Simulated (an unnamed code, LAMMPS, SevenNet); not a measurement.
**hcp Cd, elastic constant C33**

Reference value: 50.9 GPa (measured, temperature not stated, not corrected to a static lattice; as tabulated in Blaschke (2019), arXiv:1902.02451).

```json
[
 {"level (code)": "Lennard-Jones jacobson2022 (LAMMPS)", "value (GPa)": "145", "cell (Å³/atom)": "21.27"},
 {"level (code)": "SevenNet-0", "value (GPa)": "42.0", "cell (Å³/atom)": "22.97"},
 {"level (code)": "LDA (unnamed code)", "value (GPa)": "(withheld)", "cell (Å³/atom)": "20.06"},
 {"level (code)": "PBE (unnamed code)", "value (GPa)": "38.0", "cell (Å³/atom)": "22.89"},
 {"level (code)": "PBEsol (unnamed code)", "value (GPa)": "(withheld)", "cell (Å³/atom)": "21.02"},
 {"level (code)": "r²SCAN (unnamed code)", "value (GPa)": "41.6", "cell (Å³/atom)": "21.98"},
 {"level (code)": "HSE06 (unnamed code)", "value (GPa)": "71.2", "cell (Å³/atom)": "22.59"}
]
```

### Question
Fill in the missing entries.

### Answer

- LDA (unnamed code), value (GPa): 68.5
- PBEsol (unnamed code), value (GPa): 59.2

Differences against the reference: Lennard-Jones jacobson2022 +185 %, SevenNet-0 -17.5 %, LDA +35 %, PBE -25 %, PBEsol +16.3 %, r²SCAN -18.3 %, HSE06 +40 %.

Leaving aside Lennard-Jones jacobson2022 and HSE06 (doubts noted below): The reference's temperature isn't stated, so close values are not ranked against it. Off by more than 25 %, or 35 % on the side where a correction would as a rule narrow the miss (bounds picked here): PBE (-25 %).

The measured value isn't corrected to a static lattice, so vibrations enter the comparison. A static lattice is as a rule stiffer than a warm one, by over a tenth in soft solids.  Lennard-Jones jacobson2022: the cell has another shape than the first-principles one, perhaps another minimum in the same group. HSE06: hybrids on metals are sensitive to the k mesh, and this one ran on 12×12×6 points against 24×24×12 for the other functionals, so part of its difference may come from the mesh. Each level is taken at its own relaxed cell. Cutoffs and k meshes differ between the levels. The unnamed code's density-functional and Hartree–Fock values are scalar-relativistic unless marked +SOC, with PAW data made under PBE.

Empirical potentials (Lennard-Jones jacobson2022) are fitted to chosen data: where that held the value shown, agreement is built in, and what lay outside the fit can be far off. Machine-learned potentials (SevenNet-0) are trained on DFT data: a solid inside that data is no test of them.

Differences are worked out from the printed values.
